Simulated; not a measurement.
# CHB (singlet): one geometry, many settings at distance B1–H3 = 1.080 Å

What do other methods and options give for CHB (singlet) at this geometry, and how long do they take?

The runs use an electronic-structure code, Gaussian basis; the settings change from run to run.

18 further runs of the same task are left out: 3 for a known fault of the program, 11 that didn't finish, 4 set aside as unsound or not needed.

### 1 The system

The geometry derives from a PBE0/def2-TZVP stationary point (not a proven minimum). One bond is set to the value named and the two fragments are kept rigid.

3 atoms, charge 0, spin multiplicity 1.

Atoms are counted from 1 here; the program's logs count them from 0.

Bond lengths: B1–C2 1.464 Å, B1–H3 1.080 Å. Angles: C2–B1–H3 180.0°.

Geometry (Å):

```mol
CHB
  3D, bonds by distance, orders not assigned

  3  2  0  0  0  0  0  0  0  0999 V2000
    0.0000    0.0000    0.1281 B   0  0
    0.0000    0.0000   -1.3361 C   0  0
    0.0000    0.0000    1.2081 H   0  0
  1  2  8  0
  1  3  8  0
M  END
```

### 2 MP2 on UHF/aug-cc-pVDZ

The input, in.yaml:

```yaml
crystal:
  periodic: [false, false, false]
  atoms:
    - {symbol: B, position_ang: [0.000000, 0.000000, 0.128052]}
    - {symbol: C, position_ang: [0.000000, 0.000000, -1.336105]}
    - {symbol: H, position_ang: [0.000000, 0.000000, 1.208052]}
basis:
  gaussian: {orbitals: aug-cc-pVDZ}
magnetization: {spin_polarized: true, initial_magnetization: 0}
correlation: {method: mp2, electrons: outside_noble_gas}
```

The run is started by

```bash
dft run in.yaml --threads 1 --pin off --events-out ev --progress --plain --max-ram 2393MiB
```

Standard output:

```text
Functional definition: HF
  name "HF"
  cite "Fock, Z. Phys. 61, 126 (1930) doi:10.1007/BF01340294"
  parent pbe
  exchange = exact_x
  correlation = 0
553 factors; integrals over basis functions are off by at most 1.1e-3 eV
mean field evaluation 1: about -1710.6800 eV, gradient 9.7e0 eV
mean field evaluation 2: about -1710.6799 eV, gradient 9.7e0 eV
mean field evaluation 4: about -1711.5265 eV, gradient 1.3e0 eV
mean field evaluation 8: about -1711.5516 eV, gradient 2.7e-4 eV
mean field evaluation 16: about -1711.5313 eV, gradient 6.3e-1 eV
mean field evaluation 32: about -1712.0752 eV, gradient 1.6e0 eV
mean field evaluation 64: about -1711.5520 eV, gradient 2.3e-3 eV
mean field evaluation 96: about -1707.8205 eV, gradient 1.7e-6 eV
mean field evaluation 128: about -1708.4263 eV, gradient 5.5e-3 eV
mean field evaluation 160: about -1711.7256 eV, gradient 9.0e-1 eV
mean field evaluation 192: about -1710.3435 eV, gradient 4.5e0 eV
mean field evaluation 224: about -1711.6234 eV, gradient 2.0e0 eV
mean field evaluation 256: about -1711.7047 eV, gradient 3.9e-1 eV
mean field evaluation 288: about -1712.6560 eV, gradient 1.1e-2 eV
mean field -1712.65600416 eV, -62.9389472728 hartree, gradient 2.1e-6 eV, S^2 1.009732; 25 other end points of the search recorded, 0 dependent functions left out
2 core orbitals not correlated: weight in the atoms' cores, before any rotation towards them, 1.000 or more for the frozen orbitals, at most 0.000 for the correlated occupied ones
reference -1712.65600416 eV, -62.9389472728 hartree; 4, 4 occupied and 49, 49 virtual orbitals, 553 factors
second order -4.08728110 eV of doubles, -0.00000000 eV of singles
Total energy: -1716.74328526 eV, -63.0891520830 hartree
```

Run time: 1.8 s. Hardware: 1 thread of Arm Neoverse V2, shared host.

From the report: ⟨S²⟩ of the determinant 1.010 (pure singlet: 0.00). The determinant is far from a pure spin state, so its energy mixes those of several spin states (harmless only where they are near-degenerate, as at dissociation).

### 3 HF/def2-mTZVP

The input, in.yaml:

```yaml
crystal:
  periodic: [false, false, false]
  atoms:
    - {symbol: B, position_ang: [0.000000, 0.000000, 0.128052]}
    - {symbol: C, position_ang: [0.000000, 0.000000, -1.336105]}
    - {symbol: H, position_ang: [0.000000, 0.000000, 1.208052]}
basis:
  gaussian: {orbitals: def2-mTZVP, fitting: {mean_field: def2-universal-jkfit}}
magnetization: {spin_polarized: false}
hamiltonian: {xc: hf}
accuracy: high
scf: {lower_state_search: light}
output: {forces: true, orbitals: {seedname: orbitals}}
```

Launched as before.

Standard output:

```text
Functional definition: HF
  name "HF"
  cite "Fock, Z. Phys. 61, 126 (1930) doi:10.1007/BF01340294"
  parent pbe
  exchange = exact_x
  correlation = 0
168 factors; integrals over basis functions are off by at most 1.9e-1 eV
mean field evaluation 1: about -1710.8807 eV, gradient 1.4e1 eV
mean field evaluation 2: about -1711.6088 eV, gradient 5.1e0 eV
mean field evaluation 4: about -1711.7322 eV, gradient 5.1e-1 eV
mean field evaluation 8: about -1704.1701 eV, gradient 3.7e1 eV
mean field -1711.73499089 eV, -62.9051006597 hartree, gradient 9.5e-9 eV, S^2 0.000000; 0 other end points of the search recorded, 0 dependent functions left out
the calculation of the forces begins
reference -1711.73499089 eV, -62.9051006597 hartree; 6, 6 occupied and 35, 35 virtual orbitals, 168 factors
Total energy: -1711.73499089 eV, -62.9051006597 hartree
Atom 0 at     0.000000     0.000000     0.128052 Å, force     0.000000     0.000000    -4.110246 eV/Å
Atom 1 at     0.000000     0.000000    -1.336105 Å, force    -0.000000     0.000000     1.102045 eV/Å
Atom 2 at     0.000000     0.000000     1.208052 Å, force    -0.000000    -0.000000     3.008202 eV/Å
Dipole moment:     0.000000     0.000000     0.645558 e Å
```

It took 0.09 s on 1 thread of Arm Neoverse V2, shared host.

### 4 CASCI(8,7)/STO-3G

The input, in.yaml:

```yaml
crystal:
  periodic: [false, false, false]
  atoms:
    - {symbol: B, position_ang: [0.000000, 0.000000, 0.128052]}
    - {symbol: C, position_ang: [0.000000, 0.000000, -1.336105]}
    - {symbol: H, position_ang: [0.000000, 0.000000, 1.208052]}
basis:
  gaussian: {orbitals: STO-3G}
correlation: {active_space: {window: {electrons: 8, orbitals: 7}, fixed_orbitals: true}}
scf: {lower_state_search: off}
output: {forces: true}
```

The command is unchanged.

Standard output:

```text
Functional definition: HF
  name "HF"
  cite "Fock, Z. Phys. 61, 126 (1930) doi:10.1007/BF01340294"
  parent pbe
  exchange = exact_x
  correlation = 0
these checks for a lower state are left out or cut short: starts, cluster_reference, orbital_swaps, neighbouring_geometries, increment
141 factors; integrals over basis functions are off by at most 2.8e-5 eV
mean field evaluation 1: about -1687.5378 eV, gradient 1.4e1 eV
mean field evaluation 2: about -1687.5381 eV, gradient 1.4e1 eV
mean field evaluation 4: about -1688.4598 eV, gradient 1.8e0 eV
mean field evaluation 8: about -1688.4937 eV, gradient 1.6e-2 eV
mean field -1688.49370234 eV, -62.0509990589 hartree, gradient 1.1e-6 eV, S^2 0.000000; 0 other end points of the search recorded, 0 dependent functions left out
reference -1688.49370234 eV, -62.0509990589 hartree; 6, 6 occupied and 5, 5 virtual orbitals, 141 factors
state -1690.62581214 eV, -62.1293526488 hartree
the calculation of the forces begins
Total energy: -1690.62581214 eV, -62.1293526488 hartree
Atom 0 at     0.000000     0.000000     0.128052 Å, force    -0.000000     0.000000    -3.109650 eV/Å
Atom 1 at     0.000000     0.000000    -1.336105 Å, force     0.000000     0.000000     0.227235 eV/Å
Atom 2 at     0.000000     0.000000     1.208052 Å, force    -0.000000    -0.000000     2.882415 eV/Å
Dipole moment:    -0.000000     0.000000     0.288532 e Å
Checks for a lower state left out: starts, cluster_reference, orbital_swaps, neighbouring_geometries, increment
```

Wall time 0.09 s (1 thread of Arm Neoverse V2, shared host).

From the report: 296 determinants; active occupations 2.00, 1.99, 1.95, 0.95, 0.95, 0.08, 0.08.

### 5 NEVPT4(SD)(6,6)/6-31G

The input, in.yaml:

```yaml
crystal:
  periodic: [false, false, false]
  atoms:
    - {symbol: B, position_ang: [0.000000, 0.000000, 0.128052]}
    - {symbol: C, position_ang: [0.000000, 0.000000, -1.336105]}
    - {symbol: H, position_ang: [0.000000, 0.000000, 1.208052]}
basis:
  gaussian: {orbitals: 6-31G}
correlation: {method: fic_nevpt4_sd, electrons: valence, active_space: {window: {electrons: 6, orbitals: 6}, states: [{multiplicity: 1, weights: [0.5, 0.5, 1]}], root: 0}}
```

Launched as before.

Standard output:

```text
Functional definition: HF
  name "HF"
  cite "Fock, Z. Phys. 61, 126 (1930) doi:10.1007/BF01340294"
  parent pbe
  exchange = exact_x
  correlation = 0
441 factors; integrals over basis functions are off by at most 9.8e-8 eV
mean field evaluation 1: about -1709.8104 eV, gradient 1.3e1 eV
mean field evaluation 2: about -1709.8124 eV, gradient 1.3e1 eV
mean field evaluation 4: about -1710.5619 eV, gradient 1.7e0 eV
mean field evaluation 8: about -1710.5892 eV, gradient 2.5e-4 eV
mean field evaluation 16: about -1707.1035 eV, gradient 5.4e-2 eV
mean field evaluation 32: about -1710.5716 eV, gradient 9.7e-1 eV
mean field -1710.58921817 eV, -62.8629942888 hartree, gradient 1.9e-6 eV, S^2 0.000000; 5 other end points of the search recorded, 0 dependent functions left out; unrestricted orbitals would lower it
reference -1710.58921817 eV, -62.8629942888 hartree; 6, 6 occupied and 14, 14 virtual orbitals, 441 factors
state -1712.22629486 eV, -62.9231557473 hartree
state -1712.22629486 eV, -62.9231557473 hartree
state -1711.99390330 eV, -62.9146155150 hartree
state -1712.22629486 eV, -62.9231557473 hartree; corrected -1714.42712720 eV, -63.0040348440 hartree
state -1712.22629486 eV, -62.9231557473 hartree; corrected -1714.42712720 eV, -63.0040348440 hartree
state -1711.99390330 eV, -62.9146155150 hartree; corrected -1714.25466123 eV, -62.9976968365 hartree
Total energy: -1714.42712720 eV, -63.0040348440 hartree
```

It took 1.1 s on 1 thread of Arm Neoverse V2, shared host.

From the report: 112 determinants; active occupations (of the averaged states) 1.99, 1.92, 0.98, 0.98, 0.06, 0.06.

### 6 HF/def2-mTZVP

The input, in.yaml:

```yaml
crystal:
  periodic: [false, false, false]
  atoms:
    - {symbol: B, position_ang: [0.000000, 0.000000, 0.128052]}
    - {symbol: C, position_ang: [0.000000, 0.000000, -1.336105]}
    - {symbol: H, position_ang: [0.000000, 0.000000, 1.208052]}
basis:
  gaussian: {orbitals: def2-mTZVP}
magnetization: {spin_polarized: true, initial_magnetization: 0}
hamiltonian: {xc: hf}
accuracy: high
output: {orbitals: {seedname: orbitals}}
```

The command is unchanged.

Standard output:

```text
Functional definition: HF
  name "HF"
  cite "Fock, Z. Phys. 61, 126 (1930) doi:10.1007/BF01340294"
  parent pbe
  exchange = exact_x
  correlation = 0
745 factors; integrals over basis functions are off by at most 3.6e-9 eV
mean field evaluation 1: about -1710.8797 eV, gradient 9.7e0 eV
mean field evaluation 2: about -1710.8797 eV, gradient 9.7e0 eV
mean field evaluation 4: about -1711.7097 eV, gradient 1.4e0 eV
mean field evaluation 8: about -1711.7350 eV, gradient 3.5e-4 eV
mean field evaluation 16: about -1711.9084 eV, gradient 1.1e0 eV
mean field evaluation 32: about -1712.7635 eV, gradient 1.1e-1 eV
mean field evaluation 64: about -1711.7386 eV, gradient 1.4e-2 eV
mean field evaluation 96: about -1711.7352 eV, gradient 4.8e-3 eV
mean field evaluation 128: about -1712.3874 eV, gradient 2.1e0 eV
mean field evaluation 160: about -1711.6939 eV, gradient 1.5e0 eV
mean field evaluation 192: about -1712.7429 eV, gradient 8.3e-1 eV
mean field evaluation 224: about -1712.7553 eV, gradient 4.9e-2 eV
mean field -1712.76142347 eV, -62.9428213613 hartree, gradient 2.3e-8 eV, S^2 1.003461; 11 other end points of the search recorded, 0 dependent functions left out
reference -1712.76142347 eV, -62.9428213613 hartree; 6, 6 occupied and 35, 35 virtual orbitals, 745 factors
Total energy: -1712.76142347 eV, -62.9428213613 hartree
```

It took 0.78 s on 1 thread of Arm Neoverse V2, shared host.

From the report: ⟨S²⟩ of the determinant 1.003 (pure singlet: 0.00). The determinant is far from a pure spin state, so its energy mixes those of several spin states (harmless only where they are near-degenerate, as at dissociation).

[end of part 1 of 2]
